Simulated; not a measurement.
bcc Na was calculated with r²SCAN (PAW).

Settings: plane-wave cutoff 600 eV, 22×22×22 k mesh, Fermi–Dirac smearing of a width set by the program, scalar-relativistic PAW data made under PBE.

Cell (relaxed at this level):

```cif
data_Na
_chemical_formula_sum 'Na1'
_space_group_name_H-M_alt 'P 1'
_space_group_IT_number 1
_cell_length_a 3.65635
_cell_length_b 3.65635
_cell_length_c 3.65635
_cell_angle_alpha 109.471
_cell_angle_beta 109.471
_cell_angle_gamma 109.471
loop_
_space_group_symop_operation_xyz
  'x, y, z'
loop_
_atom_site_label
_atom_site_type_symbol
_atom_site_fract_x
_atom_site_fract_y
_atom_site_fract_z
_atom_site_occupancy
Na1 Na 0.00000 0.00000 0.00000 1
```

What does this level give for the elastic constant C44, Voigt–Reuss–Hill bulk modulus, Voigt–Reuss–Hill shear modulus (Hill average), elastic constant C11, Young modulus and elastic constant C12?


- elastic constant C44 = 6.49 GPa
- Voigt–Reuss–Hill bulk modulus = 7.70 GPa
- Voigt–Reuss–Hill shear modulus (Hill average) = 3.06 GPa
- elastic constant C11 = 8.89 GPa
- Young modulus = 8.1 GPa
- elastic constant C12 = 7.10 GPa

Measured, for comparison: elastic constant C44 5.53 GPa, elastic constant C11 8.2 GPa, elastic constant C12 6.7 GPa (temperature not stated, not corrected to a static lattice; as tabulated in arXiv:1601.06701). Computed (rounded) less measured: elastic constant C44 +17 %, elastic constant C11 +8 %, elastic constant C12 +6 %. A static lattice is as a rule a little smaller and stiffer than an uncorrected measurement, which can account for part of this.

Elastic constants are with the ions relaxed.

It cost around 8 core-minutes (rough) of CPU time.
